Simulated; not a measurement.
# AlBH2 (triplet): one geometry, many settings

Aim: run AlBH2 (triplet) at one geometry under a spread of methods and options, and see what each costs and gives.

The runs use an electronic-structure code, Gaussian basis; the settings change from run to run.

9 further runs of the same task are left out: 1 that didn't finish, 8 set aside as unsound or not needed.

**1. The system**

The geometry is a PBE0/def2-TZVP stationary point (not a proven minimum) of the parent state, kept for this charge and spin.

4 atoms, charge 0, spin multiplicity 3.

Atoms are counted from 1 here; the program's logs count them from 0.

Bond lengths: B1–Al2 2.240 Å, B1–H3 1.206 Å, B1–H4 1.206 Å. Angles: Al2–B1–H3 123.6°, Al2–B1–H4 123.6°, H3–B1–H4 112.9°.

As a file:

```xyz
4

B     0.0000    0.0000    1.4848
Al    0.0000    0.0000   -0.7557
H     0.0000    1.0050    2.1514
H     0.0000   -1.0050    2.1514
```

**2. CCSD on UHF/def2-mTZVP**

Input file in.yaml:

```yaml
crystal:
  periodic: [false, false, false]
  atoms:
    - {symbol: B, position_ang: [0.000000, 0.000000, 1.484785]}
    - {symbol: Al, position_ang: [0.000000, 0.000000, -0.755666]}
    - {symbol: H, position_ang: [0.000000, 1.004980, 2.151421]}
    - {symbol: H, position_ang: [0.000000, -1.004980, 2.151421]}
basis:
  gaussian: {orbitals: def2-mTZVP}
magnetization: {spin_polarized: true, initial_magnetization: 2}
correlation: {method: ccsd, electrons: all}
scf: {omitted_lower_state_checks: [cluster_reference]}
```

The run is started by

```bash
> dft run in.yaml --threads 1 --pin off --events-out ev --progress --plain --max-ram 2393MiB
```

The log of the run:

```text
Functional definition: HF
  name "HF"
  cite "Fock, Z. Phys. 61, 126 (1930) doi:10.1007/BF01340294"
  parent pbe
  exchange = exact_x
  correlation = 0
these checks for a lower state are left out or cut short: cluster_reference
439 factors; integrals over basis functions are off by at most 9.4e-4 eV
mean field evaluation 1: about -7281.6064 eV, gradient 1.3e1 eV
mean field evaluation 2: about -7281.6121 eV, gradient 1.3e1 eV
mean field evaluation 4: about -7283.5639 eV, gradient 1.8e0 eV
mean field evaluation 8: about -7283.6772 eV, gradient 2.8e-1 eV
mean field evaluation 16: about -7283.7187 eV, gradient 7.5e-4 eV
mean field evaluation 32: about -7283.4000 eV, gradient 1.0e0 eV
mean field evaluation 64: about -7283.7187 eV, gradient 2.5e-6 eV
mean field -7283.71865845 eV, -267.6717236164 hartree, gradient 2.5e-6 eV, S^2 2.021239; 9 other end points of the search recorded, 0 dependent functions left out
reference -7283.71865845 eV, -267.6717236164 hartree; 11, 9 occupied and 36, 38 virtual orbitals, 439 factors
second order -5.20938414 eV of doubles, -0.00000000 eV of singles
cycle   1  -5.70895893 eV  change   -5.0e-1 eV  update   8.2e-2
cycle   2  -5.98988953 eV  change   -2.8e-1 eV  update   4.1e-2
cycle   3  -6.04405420 eV  change   -5.4e-2 eV  update   2.6e-2
cycle   4  -6.05515975 eV  change   -1.1e-2 eV  update   1.7e-2
cycle   5  -6.06807766 eV  change   -1.3e-2 eV  update   6.5e-3
cycle   6  -6.06774578 eV  change    3.3e-4 eV  update   1.9e-3
cycle   7  -6.06853438 eV  change   -7.9e-4 eV  update   6.3e-4
cycle   8  -6.06882797 eV  change   -2.9e-4 eV  update   2.3e-4
cycle   9  -6.06871596 eV  change    1.1e-4 eV  update   8.9e-5
cycle  10  -6.06874065 eV  change   -2.5e-5 eV  update   3.6e-5
cycle  11  -6.06874368 eV  change   -3.0e-6 eV  update   1.6e-5
Total energy: -7289.78740213 eV, -267.8947458329 hartree
Checks for a lower state left out: cluster_reference
```

It took 1.4 s on 1 thread of AMD EPYC 9R05, shared host.

From the report: ⟨S²⟩ of the determinant 2.021 (pure triplet: 2.00); correlation -6.0687 eV; T1 0.034; largest double amplitude 0.11.

**3. CCSDT on UHF/6-31G**

in.yaml, as its differences from that of step 2:

```diff
@@ -8,5 +8,6 @@
 basis:
-  gaussian: {orbitals: def2-mTZVP}
+  gaussian: {orbitals: 6-31G}
 magnetization: {spin_polarized: true, initial_magnetization: 2}
-correlation: {method: ccsd, electrons: all}
-scf: {omitted_lower_state_checks: [cluster_reference]}
+correlation: {method: ccsdt, electrons: outside_noble_gas}
+scf: {lower_state_search: full}
+output: {forces: true}
```

The command is unchanged.

The log of the run:

```text
Functional definition: HF
  name "HF"
  cite "Fock, Z. Phys. 61, 126 (1930) doi:10.1007/BF01340294"
  parent pbe
  exchange = exact_x
  correlation = 0
560 factors; integrals over basis functions are off by at most 2.1e-7 eV
mean field evaluation 1: about -7281.3329 eV, gradient 9.4e0 eV
mean field evaluation 2: about -7281.3322 eV, gradient 9.4e0 eV
mean field evaluation 4: about -7282.5802 eV, gradient 1.5e0 eV
mean field evaluation 8: about -7282.7346 eV, gradient 3.5e-1 eV
mean field evaluation 16: about -7282.7695 eV, gradient 2.9e-6 eV
mean field evaluation 32: about -7282.1252 eV, gradient 1.9e-6 eV
mean field evaluation 64: about -7226.5128 eV, gradient 6.4e1 eV
mean field evaluation 96: about -7282.7695 eV, gradient 1.7e-6 eV
mean field evaluation 128: about -7282.1089 eV, gradient 7.8e-1 eV
mean field evaluation 160: about -7280.3457 eV, gradient 2.0e-1 eV
mean field evaluation 192: about -7279.7757 eV, gradient 2.2e0 eV
mean field evaluation 224: about -7280.3482 eV, gradient 1.9e-3 eV
mean field evaluation 256: about -7282.7673 eV, gradient 5.8e-1 eV
mean field evaluation 288: about -7280.3462 eV, gradient 1.9e-1 eV
mean field -7282.76947769 eV, -267.6368418667 hartree, gradient 2.9e-6 eV, S^2 2.017558; 12 other end points of the search recorded, 0 dependent functions left out
determinant -7282.76947769 eV, -267.6368418667 hartree, with singles and doubles -7285.49667750 eV, -267.7370646110 hartree
determinant -7282.12523931 eV, -267.6131665428 hartree, with singles and doubles -7284.47554168 eV, -267.6995385618 hartree
determinant -7280.34823636 eV, -267.5478628889 hartree, with singles and doubles -7282.91596957 eV, -267.6422253440 hartree
determinant -7279.74526117 eV, -267.5257039596 hartree, with singles and doubles -7282.94607282 eV, -267.6433316180 hartree
6 core orbitals not correlated: weight in the atoms' cores, before any rotation towards them, 1.000 or more for the frozen orbitals, at most 0.000 for the correlated occupied ones
reference -7282.76947769 eV, -267.6368418667 hartree; 5, 3 occupied and 15, 17 virtual orbitals, 560 factors
second order -1.97527061 eV of doubles, -0.00000000 eV of singles
cycle   1  -2.40005741 eV  change   -4.2e-1 eV  update   8.2e-2
cycle   2  -2.70952552 eV  change   -3.1e-1 eV  update   4.6e-2
cycle   3  -2.79977081 eV  change   -9.0e-2 eV  update   3.0e-2
cycle   4  -2.83529267 eV  change   -3.6e-2 eV  update   2.0e-2
cycle   5  -2.84162511 eV  change   -6.3e-3 eV  update   7.3e-3
cycle   6  -2.84327339 eV  change   -1.6e-3 eV  update   3.2e-3
cycle   7  -2.84308184 eV  change    1.9e-4 eV  update   1.1e-3
cycle   8  -2.84343895 eV  change   -3.6e-4 eV  update   4.3e-4
cycle   9  -2.84333561 eV  change    1.0e-4 eV  update   1.8e-4
cycle  10  -2.84322491 eV  change    1.1e-4 eV  update   6.6e-5
cycle  11  -2.84324739 eV  change   -2.2e-5 eV  update   2.5e-5
cycle  12  -2.84324992 eV  change   -2.5e-6 eV  update   1.1e-5
cycle  13  -2.84325806 eV  change   -8.1e-6 eV  update   4.9e-6
cycle  14  -2.84325799 eV  change    6.8e-8 eV  update   2.2e-6
cycle  15  -2.84325649 eV  change    1.5e-6 eV  update   1.0e-6
cycle  16  -2.84325575 eV  change    7.4e-7 eV  update   5.5e-7
cycle  17  -2.84325569 eV  change    5.8e-8 eV  update   2.6e-7
the calculation of the forces begins
mean field evaluation 320: about -7282.7688 eV, gradient 5.0e-2 eV
Total energy: -7285.61273338 eV, -267.7413295861 hartree
Atom 0 at     0.000000     0.000000     1.484785 Å, force    -0.000000    -0.000000    -0.066500 eV/Å
Atom 1 at     0.000000     0.000000    -0.755666 Å, force     0.000000     0.000000     1.036553 eV/Å
Atom 2 at     0.000000     1.004980     2.151421 Å, force     0.000000     0.446647    -0.485026 eV/Å
Atom 3 at     0.000000    -1.004980     2.151421 Å, force    -0.000000    -0.446647    -0.485026 eV/Å
Dipole moment:    -0.000000    -0.000000    -0.422817 e Å
```

Wall time 2.3 s (1 thread of AMD EPYC 9R05, shared host).

From the report: ⟨S²⟩ of the determinant 2.018 (pure triplet: 2.00); correlation -2.8433 eV; T1 0.054; largest double amplitude 0.14.

**4. CCSD on UHF/6-31G**

in.yaml, as its differences from that of step 3:

```diff
@@ -10,4 +10,2 @@
 magnetization: {spin_polarized: true, initial_magnetization: 2}
-correlation: {method: ccsdt, electrons: outside_noble_gas}
-scf: {lower_state_search: full}
-output: {forces: true}
+correlation: {method: ccsd, electrons: valence}
```

Same command.

The log of the run:

```text
Functional definition: HF
  name "HF"
  cite "Fock, Z. Phys. 61, 126 (1930) doi:10.1007/BF01340294"
  parent pbe
  exchange = exact_x
  correlation = 0
328 factors; integrals over basis functions are off by at most 2.6e-4 eV
mean field evaluation 1: about -7281.3329 eV, gradient 9.4e0 eV
mean field evaluation 2: about -7281.3322 eV, gradient 9.4e0 eV
mean field evaluation 4: about -7282.5801 eV, gradient 1.5e0 eV
mean field evaluation 8: about -7282.7346 eV, gradient 3.5e-1 eV
mean field evaluation 16: about -7282.7694 eV, gradient 2.7e-6 eV
mean field evaluation 32: about -7282.1252 eV, gradient 1.9e-6 eV
mean field evaluation 64: about -7282.1003 eV, gradient 1.2e0 eV
mean field evaluation 96: about -7279.7452 eV, gradient 2.6e-4 eV
mean field evaluation 128: about -7281.0853 eV, gradient 4.9e0 eV
mean field evaluation 160: about -7279.9983 eV, gradient 1.3e0 eV
mean field evaluation 192: about -7277.4630 eV, gradient 9.2e-1 eV
mean field evaluation 224: about -7279.7452 eV, gradient 2.5e-3 eV
mean field evaluation 256: about -7279.1651 eV, gradient 2.5e-4 eV
mean field -7282.76944124 eV, -267.6368405270 hartree, gradient 2.7e-6 eV, S^2 2.017558; 10 other end points of the search recorded, 0 dependent functions left out
determinant -7282.76944124 eV, -267.6368405270 hartree, with singles and doubles -7285.49664093 eV, -267.7370632670 hartree
determinant -7282.12521097 eV, -267.6131655014 hartree, with singles and doubles -7284.47551270 eV, -267.6995374967 hartree
determinant -7280.34818224 eV, -267.5478609001 hartree, with singles and doubles -7282.91593744 eV, -267.6422241633 hartree
determinant -7279.74523295 eV, -267.5257029222 hartree, with singles and doubles -7282.94603237 eV, -267.6433301314 hartree
6 core orbitals not correlated: weight in the atoms' cores, before any rotation towards them, 1.000 or more for the frozen orbitals, at most 0.000 for the correlated occupied ones
reference -7282.76944124 eV, -267.6368405270 hartree; 5, 3 occupied and 15, 17 virtual orbitals, 328 factors
second order -1.97525069 eV of doubles, -0.00000000 eV of singles
cycle   1  -2.72743909 eV  change   -2.4e-4 eV  update   1.4e-3
cycle   2  -2.72769147 eV  change   -2.5e-4 eV  update   8.7e-4
cycle   3  -2.72769942 eV  change   -7.9e-6 eV  update   3.3e-4
cycle   4  -2.72766420 eV  change    3.5e-5 eV  update   1.7e-4
cycle   5  -2.72788431 eV  change   -2.2e-4 eV  update   7.7e-5
cycle   6  -2.72799870 eV  change   -1.1e-4 eV  update   2.5e-5
cycle   7  -2.72801043 eV  change   -1.2e-5 eV  update   8.1e-6
cycle   8  -2.72800406 eV  change    6.4e-6 eV  update   3.3e-6
Total energy: -7285.49744530 eV, -267.7370928273 hartree
```

Run time: 0.39 s. Hardware: 1 thread of AMD EPYC 9R05, shared host.

From the report: ⟨S²⟩ of the determinant 2.018 (pure triplet: 2.00); correlation -2.7280 eV; T1 0.050; largest double amplitude 0.12.

**5. BCCD(T) on ROHF/6-31++G****

in.yaml, as its differences from that of step 4:

```diff
@@ -8,4 +8,4 @@
 basis:
-  gaussian: {orbitals: 6-31G}
-magnetization: {spin_polarized: true, initial_magnetization: 2}
-correlation: {method: ccsd, electrons: valence}
+  gaussian: {orbitals: "6-31++G**"}
+magnetization: {spin_polarized: false, initial_magnetization: 2}
+correlation: {method: bccd_t, electrons: outside_noble_gas}
```

Same command.

The log of the run:

```text
Functional definition: HF
  name "HF"
  cite "Fock, Z. Phys. 61, 126 (1930) doi:10.1007/BF01340294"
  parent pbe
  exchange = exact_x
  correlation = 0
462 factors; integrals over basis functions are off by at most 1.1e-3 eV
mean field evaluation 1: about -7281.0806 eV, gradient 1.5e1 eV
mean field evaluation 2: about -7281.1104 eV, gradient 1.5e1 eV
mean field evaluation 4: about -7283.0120 eV, gradient 1.8e0 eV
mean field evaluation 8: about -7283.0637 eV, gradient 4.2e-1 eV
mean field evaluation 16: about -7283.1626 eV, gradient 1.9e-1 eV
mean field evaluation 32: about -7283.0818 eV, gradient 3.8e-1 eV
mean field evaluation 64: about -7282.6645 eV, gradient 3.8e-1 eV
mean field evaluation 96: about -7283.1505 eV, gradient 2.9e-1 eV
mean field evaluation 128: about -7282.6223 eV, gradient 1.1e-3 eV
mean field evaluation 160: about -7280.1899 eV, gradient 8.7e-1 eV
mean field evaluation 192: about -7282.6220 eV, gradient 1.1e-1 eV
mean field evaluation 224: about -7280.3105 eV, gradient 4.0e-1 eV
mean field evaluation 256: about -7279.2041 eV, gradient 1.8e-1 eV
mean field evaluation 288: about -7279.3725 eV, gradient 1.9e-3 eV
mean field evaluation 320: about -7283.1649 eV, gradient 3.1e-2 eV
mean field evaluation 352: about -7280.2740 eV, gradient 6.2e-1 eV
mean field evaluation 384: about -7280.3414 eV, gradient 2.0e-2 eV
mean field -7283.16498300 eV, -267.6513764186 hartree, gradient 1.7e-6 eV, S^2 2.000000; 11 other end points of the search recorded, 0 dependent functions left out
mean field evaluation 416: about -7281.8456 eV, gradient 5.1e0 eV
mean field evaluation 448: about -7283.2588 eV, gradient 2.9e-1 eV
determinant -7283.16498300 eV, -267.6513764186 hartree, with singles and doubles -7287.31938408 eV, -267.8040478425 hartree
determinant -7282.62230406 eV, -267.6314333354 hartree, with singles and doubles -7286.36932527 eV, -267.7691338253 hartree
determinant -7280.34144517 eV, -267.5476133173 hartree, with singles and doubles -7284.94572734 eV, -267.7168175660 hartree
determinant -7280.31451168 eV, -267.5466235297 hartree, with singles and doubles -7284.85210520 eV, -267.7133770158 hartree
6 core orbitals not correlated: weight in the atoms' cores, before any rotation towards them, 1.000 or more for the frozen orbitals, at most 0.000 for the correlated occupied ones
reference -7283.16498300 eV, -267.6513764186 hartree; 5, 3 occupied and 43, 45 virtual orbitals, 462 factors
second order -3.21946557 eV of doubles, -0.04062622 eV of singles
cycle   1  -4.16286444 eV  change   -2.0e-1 eV  update   3.5e-2
cycle   2  -4.16590409 eV  change   -3.0e-3 eV  update   1.6e-2
cycle   3  -4.16646751 eV  change   -5.6e-4 eV  update   1.2e-2
cycle   4  -4.17376319 eV  change   -7.3e-3 eV  update   7.9e-3
cycle   5  -4.17204750 eV  change    1.7e-3 eV  update   3.4e-3
cycle   6  -4.17150449 eV  change    5.4e-4 eV  update   1.0e-3
cycle   7  -4.17176627 eV  change   -2.6e-4 eV  update   4.1e-4
cycle   8  -4.17190678 eV  change   -1.4e-4 eV  update   1.6e-4
cycle   9  -4.17184830 eV  change    5.8e-5 eV  update   6.7e-5
cycle  10  -4.17183426 eV  change    1.4e-5 eV  update   3.0e-5
cycle  11  -4.17183058 eV  change    3.7e-6 eV  update   1.4e-5
cycle  12  -4.17182759 eV  change    3.0e-6 eV  update   5.3e-6
perturbative correction -0.16356427 eV, -0.0060108760 hartree
Total energy: -7287.50037486 eV, -267.8106991309 hartree
```

Wall time 1.7 s (1 thread of AMD EPYC 9R05, shared host).

From the report: correlation -4.3354 eV; largest double amplitude 0.09.

(Part 1 of 2 ends here.)
